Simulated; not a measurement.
# The cluster MgBr2− (doublet): a few steps of dynamics

What does the cluster MgBr2− (doublet) do in its first 15 fs with a Nosé-Hoover thermostat, with the temperature set to 300 K?

Method: PBE/def2-SVP; program: unnamed code, Gaussian basis.

1 further run of the same task is left out (set aside as unsound or not needed). Runs told in other sessions of the task aren't counted.

### 1 The relaxed structure

An earlier r2SCAN-D4 in a triple-zeta def2 set relaxation fixed the geometry.

3 atoms, charge -1, spin multiplicity 2.

Atoms are counted from 1 here; the program's logs count them from 0.

Bond lengths: Mg1–Br2 2.483 Å, Mg1–Br3 2.483 Å. Angles: Br2–Mg1–Br3 117.8°.

### 2 The run

Contents of in.yaml:

```yaml
crystal:
  periodic: [false, false, false]
  atoms:
    - {symbol: Mg, position_ang: [-0.262718, -0.813515, -0.027664]}
    - {symbol: Br, position_ang: [-1.889190, 1.062280, -0.075926]}
    - {symbol: Br, position_ang: [2.151907, -0.248775, 0.103590]}
basis:
  gaussian: {orbitals: def2-SVP}
total_charge: -1
magnetization: {spin_polarized: true, initial_magnetization: 1}
hamiltonian: {xc: {name: PBE}}
md: {timestep: 1 fs, n_steps: 15, ensemble: nvt_nose_hoover, temperature: 300, initial_velocities: maxwell_boltzmann, seed: 839}
scf: {omitted_lower_state_checks: [starts]}
```

On the command line:

```
> dft run in.yaml --threads 4 --pin off --events-out ev --progress --plain --max-ram 3916MiB
```

Output, cut to the lines that bear on the results:

```text
Functional definition: PBE
  name "PBE"
  cite "Perdew, Burke & Ernzerhof, Phys. Rev. Lett. 77, 3865 (1996) doi:10.1103/PhysRevLett.77.3865"
  parent pbe
[...]
869 factors; their error is unknown
[...]
mean field -145498.87103090 eV, -5346.9848877087 hartree, gradient 2.1e-5 eV, S^2 0.750890; 0 other end points of the search recorded, 0 dependent functions left out
[...]
reference -145498.87108320 eV, -5346.9848896308 hartree; 42, 41 occupied and 40, 41 virtual orbitals, 869 factors
md step     0: t =     0.00 fs  T =   300.0 K  F+E_penalty+E_count = -145498.87103090 eV  E_kin = 0.038778 eV  conserved = -145498.83225290 eV  (23 SCF iters)
[...]
md step     4: t =     4.00 fs  T =   278.7 K  F+E_penalty+E_count = -145498.86828122 eV  E_kin = 0.036031 eV  conserved = -145498.83225122 eV  (20 SCF iters)
[...]
md step     8: t =     8.00 fs  T =   249.0 K  F+E_penalty+E_count = -145498.86442880 eV  E_kin = 0.032190 eV  conserved = -145498.83224861 eV  (20 SCF iters)
[...]
md step    12: t =    12.00 fs  T =   216.8 K  F+E_penalty+E_count = -145498.86023732 eV  E_kin = 0.028027 eV  conserved = -145498.83224528 eV  (20 SCF iters)
[...]
md step    14: t =    14.00 fs  T =   202.0 K  F+E_penalty+E_count = -145498.85829701 eV  E_kin = 0.026107 eV  conserved = -145498.83224360 eV  (20 SCF iters)
[...]
md step    15: t =    15.00 fs  T =   195.3 K  F+E_penalty+E_count = -145498.85741565 eV  E_kin = 0.025238 eV  conserved = -145498.83224282 eV  (13 SCF iters)
Total energy: -145498.85746873 eV, -5346.9843893081 hartree
Atom 0 at    -0.222753    -0.766476    -0.024821 Å, force    -0.369304    -0.241760    -0.022840 eV/Å
Atom 1 at    -1.907854     1.061490    -0.076877 Å, force    -0.108691     0.131167    -0.003122 eV/Å
Atom 2 at     2.158414    -0.262293     0.103676 Å, force     0.477995     0.110593     0.025961 eV/Å
Dipole moment:     0.152583     0.379685     0.014416 e Å
Checks for a lower state left out: starts
```

Run time: 14 s. Hardware: 4 threads of Arm Neoverse V1, shared host.

### 3 Frames and traces

Step by step, with energies from the first frame:

```csv
time (fs),T (K),potential (meV),conserved (meV),Mg1–Br3 (Å)
0.0,300,0.0,0.00,2.483
1.0,296,0.6,0.00,2.479
2.0,291,1.2,0.00,2.475
3.0,285,1.9,0.00,2.472
4.0,279,2.7,0.00,2.468
5.0,272,3.6,0.00,2.464
6.0,265,4.6,0.00,2.461
7.0,257,5.6,0.00,2.458
8.0,249,6.6,0.00,2.454
9.0,241,7.7,0.01,2.451
10.0,233,8.7,0.01,2.449
11.0,225,9.8,0.01,2.446
12.0,217,10.8,0.01,2.444
13.0,209,11.8,0.01,2.441
14.0,202,12.7,0.01,2.439
15.0,195,13.6,0.01,2.437
```

Positions (Å) and forces (eV/Å) at 15.0 fs:

```xyz
3

Mg   -0.223   -0.766   -0.025   -0.369   -0.242   -0.023
Br   -1.908    1.061   -0.077   -0.109    0.131   -0.003
Br    2.158   -0.262    0.104    0.478    0.111    0.026
```

### 4 Summary of results

```
                              quantity                          value
                                length             15 steps of 1.0 fs
     temperature, first and last frame                     300, 195 K
              temperature, second half  mean 221 K, from 195 to 249 K
                swing of the potential                         14 meV
largest change of the conserved energy                       0.01 meV
                      range of Mg1–Br3               2.437 to 2.483 Å
```

**Reading.** The conserved energy moves by 0.01 meV, 0.1 % of the potential's swing, so the step is short enough for this stretch. Mg1–Br3 swings most, by 0.05 Å; no bond breaks. A run of 15 fs gives no averages.
